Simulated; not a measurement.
**CH6Si (singlet): correlated methods under varied settings at distance C1–H5 along a hydrogen transfer = 1.665 Å**

Aim: run CH6Si (singlet) at one geometry under a spread of methods and options, and see what each costs and gives.

The runs use an electronic-structure code, Gaussian basis; the settings change from run to run.

8 further runs of the same task are left out: 6 that didn't finish, 2 set aside as unsound or not needed.

## Step 1: The geometry

The geometry derives from fragments relaxed apart (PBE0/def2-TZVP) and kept rigid, so it is no stationary point. A hydrogen atom is moved between rigid fragments.

8 atoms, charge 0, spin multiplicity 1.

Atoms are counted from 1 here; the program's logs count them from 0.

Bond lengths: C1–H2 1.090 Å, C1–H3 1.090 Å, C1–H4 1.090 Å, H5–Si6 1.536 Å, Si6–H7 1.526 Å, Si6–H8 1.526 Å. Angles: H2–C1–H3 109.5°, H2–C1–H4 109.5°, H3–C1–H4 109.5°, H5–Si6–H7 113.7°, H5–Si6–H8 113.7°, H7–Si6–H8 91.2°.

## Step 2: CASSCF(10,6)/6-31G

Contents of in.yaml:

```yaml
crystal:
  periodic: [false, false, false]
  atoms:
    - {symbol: C, position_ang: [-2.127446, 0.038195, -0.000001]}
    - {symbol: H, position_ang: [-2.490652, 1.065495, -0.000001]}
    - {symbol: H, position_ang: [-2.490652, -0.475456, 0.889668]}
    - {symbol: H, position_ang: [-2.490652, -0.475456, -0.889669]}
    - {symbol: H, position_ang: [-0.462446, 0.038195, 0.000000]}
    - {symbol: Si, position_ang: [1.073554, 0.038195, 0.000000]}
    - {symbol: H, position_ang: [1.685734, -0.836090, 1.090013]}
    - {symbol: H, position_ang: [1.685734, -0.836089, -1.090012]}
basis:
  gaussian: {orbitals: 6-31G}
correlation: {active_space: {window: {electrons: 10, orbitals: 6}}}
accuracy: high
scf: {lower_state_search: full}
```

Launch:

```sh
$ dft run in.yaml --threads 1 --pin off --events-out ev --progress --plain --max-ram 2393MiB
```

Standard output:

```text
Functional definition: HF
  name "HF"
  cite "Fock, Z. Phys. 61, 126 (1930) doi:10.1007/BF01340294"
  parent pbe
  exchange = exact_x
  correlation = 0
830 factors; integrals over basis functions are off by at most 3.2e-9 eV
mean field evaluation 1: about -8979.2916 eV, gradient 1.8e1 eV
mean field evaluation 2: about -8979.2894 eV, gradient 1.8e1 eV
mean field evaluation 4: about -8980.6237 eV, gradient 2.1e0 eV
mean field evaluation 8: about -8980.6900 eV, gradient 2.3e-4 eV
mean field -8980.68970018 eV, -330.0342591514 hartree, gradient 1.6e-8 eV, S^2 0.000000; 0 other end points of the search recorded, 0 dependent functions left out
reference -8980.68970018 eV, -330.0342591514 hartree; 13, 13 occupied and 21, 21 virtual orbitals, 830 factors
state -8982.07698637 eV, -330.0852409786 hartree
Total energy: -8982.07698637 eV, -330.0852409786 hartree
```

Wall time 2.1 s (1 thread of Arm Neoverse V2, shared host).

From the report: 36 determinants; active occupations 2.00, 2.00, 2.00, 2.00, 1.64, 0.36.

## Step 3: CCSD(T) on RHF/cc-pVDZ

Changes to in.yaml since step 2:

```diff
@@ -12,5 +12,6 @@
 basis:
-  gaussian: {orbitals: 6-31G}
-correlation: {active_space: {window: {electrons: 10, orbitals: 6}}}
-accuracy: high
-scf: {lower_state_search: full}
+  gaussian: {orbitals: cc-pVDZ}
+magnetization: {spin_polarized: false}
+correlation: {method: ccsd_t, electrons: outside_noble_gas}
+scf: {omitted_lower_state_checks: [cluster_reference]}
+output: {forces: true}
```

Same command.

Standard output:

```text
Functional definition: HF
  name "HF"
  cite "Fock, Z. Phys. 61, 126 (1930) doi:10.1007/BF01340294"
  parent pbe
  exchange = exact_x
  correlation = 0
these checks for a lower state are left out or cut short: cluster_reference
577 factors; integrals over basis functions are off by at most 1.2e-3 eV
mean field evaluation 1: about -8980.1971 eV, gradient 2.4e1 eV
mean field evaluation 2: about -8980.1978 eV, gradient 2.4e1 eV
mean field evaluation 4: about -8982.4949 eV, gradient 2.7e0 eV
mean field evaluation 8: about -8982.6107 eV, gradient 1.7e-1 eV
mean field -8982.61129611 eV, -330.1048764994 hartree, gradient 1.9e-6 eV, S^2 0.000000; 0 other end points of the search recorded, 0 dependent functions left out; unrestricted orbitals would lower it
6 core orbitals not correlated: weight in the atoms' cores, before any rotation towards them, 1.000 or more for the frozen orbitals, at most 0.000 for the correlated occupied ones
reference -8982.61129611 eV, -330.1048764994 hartree; 7, 7 occupied and 49, 49 virtual orbitals, 577 factors
second order -7.63139841 eV of doubles, -0.00000000 eV of singles
cycle   1  -8.47280414 eV  change   -8.4e-1 eV  update   1.1e-1
cycle   2  -8.86693196 eV  change   -3.9e-1 eV  update   5.2e-2
cycle   3  -9.04989186 eV  change   -1.8e-1 eV  update   3.6e-2
cycle   4  -9.05157363 eV  change   -1.7e-3 eV  update   1.6e-2
cycle   5  -9.05624186 eV  change   -4.7e-3 eV  update   8.4e-3
cycle   6  -9.05506325 eV  change    1.2e-3 eV  update   4.0e-3
cycle   7  -9.05520180 eV  change   -1.4e-4 eV  update   1.7e-3
cycle   8  -9.05570585 eV  change   -5.0e-4 eV  update   7.2e-4
cycle   9  -9.05561203 eV  change    9.4e-5 eV  update   2.3e-4
cycle  10  -9.05556141 eV  change    5.1e-5 eV  update   6.5e-5
cycle  11  -9.05559216 eV  change   -3.1e-5 eV  update   2.3e-5
cycle  12  -9.05559320 eV  change   -1.0e-6 eV  update   9.2e-6
cycle  13  -9.05559896 eV  change   -5.8e-6 eV  update   3.3e-6
perturbative correction -0.40847786 eV, -0.0150112844 hartree
the calculation of the forces begins
Total energy: -8992.07537292 eV, -330.4526749073 hartree
Atom 0 at    -2.127446     0.038195    -0.000001 Å, force    -0.109537    -0.529561    -0.000000 eV/Å
Atom 1 at    -2.490652     1.065495    -0.000001 Å, force     0.560682     0.767872    -0.000000 eV/Å
Atom 2 at    -2.490652    -0.475456     0.889668 Å, force     0.315401    -0.358824     0.592703 eV/Å
Atom 3 at    -2.490652    -0.475456    -0.889669 Å, force     0.315401    -0.358824    -0.592703 eV/Å
Atom 4 at    -0.462446     0.038195     0.000000 Å, force    -2.320464     0.547906     0.000000 eV/Å
Atom 5 at     1.073554     0.038195     0.000000 Å, force     1.973381    -0.427804    -0.000000 eV/Å
Atom 6 at     1.685734    -0.836090     1.090013 Å, force    -0.367432     0.179618     0.220608 eV/Å
Atom 7 at     1.685734    -0.836089    -1.090012 Å, force    -0.367432     0.179618    -0.220608 eV/Å
Dipole moment:    -0.272087     0.058889    -0.000000 e Å
Checks for a lower state left out: cluster_reference
```

Wall time 3.9 s (1 thread of Arm Neoverse V2, shared host).

From the report: correlation -9.4641 eV; T1 0.031; largest double amplitude 0.27.

## Step 4: CASSCF(10,6)/6-31G

Changes to in.yaml since step 3:

```diff
@@ -12,6 +12,5 @@
 basis:
-  gaussian: {orbitals: cc-pVDZ}
-magnetization: {spin_polarized: false}
-correlation: {method: ccsd_t, electrons: outside_noble_gas}
-scf: {omitted_lower_state_checks: [cluster_reference]}
-output: {forces: true}
+  gaussian: {orbitals: 6-31G}
+correlation: {active_space: {window: {electrons: 10, orbitals: 6}}}
+accuracy: high
+scf: {lower_state_search: light}
```

Same command.

Standard output:

```text
Functional definition: HF
  name "HF"
  cite "Fock, Z. Phys. 61, 126 (1930) doi:10.1007/BF01340294"
  parent pbe
  exchange = exact_x
  correlation = 0
830 factors; integrals over basis functions are off by at most 3.2e-9 eV
mean field evaluation 1: about -8979.2916 eV, gradient 1.8e1 eV
mean field evaluation 2: about -8979.2894 eV, gradient 1.8e1 eV
mean field evaluation 4: about -8980.6237 eV, gradient 2.1e0 eV
mean field evaluation 8: about -8980.6900 eV, gradient 2.3e-4 eV
mean field -8980.68970018 eV, -330.0342591514 hartree, gradient 1.6e-8 eV, S^2 0.000000; 0 other end points of the search recorded, 0 dependent functions left out
reference -8980.68970018 eV, -330.0342591514 hartree; 13, 13 occupied and 21, 21 virtual orbitals, 830 factors
state -8982.07698637 eV, -330.0852409786 hartree
Total energy: -8982.07698637 eV, -330.0852409786 hartree
```

Wall time 2.1 s (1 thread of Arm Neoverse V2, shared host).

From the report: 36 determinants; active occupations 2.00, 2.00, 2.00, 2.00, 1.64, 0.36.

## Step 5: CCSD(T)/cc-pVDZ

Changes to in.yaml since step 4:

```diff
@@ -12,5 +12,5 @@
 basis:
-  gaussian: {orbitals: 6-31G}
-correlation: {active_space: {window: {electrons: 10, orbitals: 6}}}
-accuracy: high
-scf: {lower_state_search: light}
+  gaussian: {orbitals: cc-pVDZ}
+magnetization: {spin_polarized: false}
+hamiltonian: {xc: {name: PBE0}}
+correlation: {method: ccsd_t, electrons: all}
```

Same command.

Standard output:

```text
Functional definition: PBE0
  name "PBE0"
  cite "Adamo & Barone, J. Chem. Phys. 110, 6158 (1999) doi:10.1063/1.478522"
  cite "Perdew, Burke & Ernzerhof, Phys. Rev. Lett. 77, 3865 (1996) doi:10.1103/PhysRevLett.77.3865"
  parent pbe
  parameter a = 0.25
  parameter kappa = 0.804
  parameter beta = 0.06672455060314922
  exchange = (1 - a)*pbe_x(kappa = kappa, mu = beta*pi^2/3) + a*exact_x
  correlation = pbe_c(beta = beta)
577 factors; integrals over basis functions are off by at most 1.2e-3 eV
mean field evaluation 1: about -8995.1244 eV, gradient 4.9e1 eV
mean field evaluation 2: about -8995.1196 eV, gradient 4.9e1 eV
mean field evaluation 4: about -9003.0410 eV, gradient 6.1e0 eV
mean field evaluation 8: about -9003.2775 eV, gradient 7.0e-2 eV
mean field evaluation 16: about -9003.2778 eV, gradient 2.4e-6 eV
mean field evaluation 32: about -8971.7153 eV, gradient 3.8e1 eV
mean field -9003.27775042 eV, -330.8643546871 hartree, gradient 2.3e-6 eV, S^2 0.000000; 0 other end points of the search recorded, 0 dependent functions left out; unrestricted orbitals would lower it
unrestricted determinant -8983.91862256 eV, -330.1529198603 hartree, S^2 0.9227
reference -8982.25964126 eV, -330.0919534221 hartree; 13, 13 occupied and 49, 49 virtual orbitals, 577 factors
second order -8.34856949 eV of doubles, -0.28067504 eV of singles
cycle   1  -9.08830509 eV  change   -4.7e-1 eV  update   1.1e-1
cycle   2  -9.42143543 eV  change   -3.3e-1 eV  update   5.2e-2
cycle   3  -9.61770979 eV  change   -2.0e-1 eV  update   2.8e-2
cycle   4  -9.62034377 eV  change   -2.6e-3 eV  update   1.1e-2
cycle   5  -9.62140502 eV  change   -1.1e-3 eV  update   7.0e-3
cycle   6  -9.61934849 eV  change    2.1e-3 eV  update   3.3e-3
cycle   7  -9.61871978 eV  change    6.3e-4 eV  update   1.7e-3
cycle   8  -9.61917420 eV  change   -4.5e-4 eV  update   7.2e-4
cycle   9  -9.61910100 eV  change    7.3e-5 eV  update   2.3e-4
cycle  10  -9.61904775 eV  change    5.3e-5 eV  update   8.4e-5
cycle  11  -9.61910799 eV  change   -6.0e-5 eV  update   3.0e-5
cycle  12  -9.61910534 eV  change    2.7e-6 eV  update   9.8e-6
perturbative correction -0.44435506 eV, -0.0163297471 hartree
Total energy: -8992.32310165 eV, -330.4617787702 hartree
```

Run time: 3.7 s. Hardware: 1 thread of Arm Neoverse V2, shared host.

From the report: correlation -10.0635 eV; T1 0.009; largest double amplitude 0.26. The orbitals are Kohn-Sham ones, so correlation energy and T1 don't compare with those on Hartree-Fock orbitals.

## Step 6: All runs side by side

| level | correlated | functions | energy (eV) | time |
| --- | --- | --- | --- | --- |
| CASSCF(10,6)/6-31G |  | 34 | -8982.0770 | 2.1 s |
| CCSD(T) on RHF/cc-pVDZ | outside noble gas | 62 | -8992.0754 | 3.9 s |
| CASSCF(10,6)/6-31G |  | 34 | -8982.0770 | 2.1 s |
| CCSD(T)/cc-pVDZ (on PBE0 orbitals) | all | 62 | -8992.3231 | 3.7 s |

## Step 7: Outcome

```
quantity                          value
    runs                              4
quickest      CASSCF(10,6)/6-31G, 2.1 s
 slowest  CCSD(T) on RHF/cc-pVDZ, 3.9 s
```

In words: Total energies in different bases, with other cores or another treatment of relativity can't be set against each other. The times lie within a factor of two.
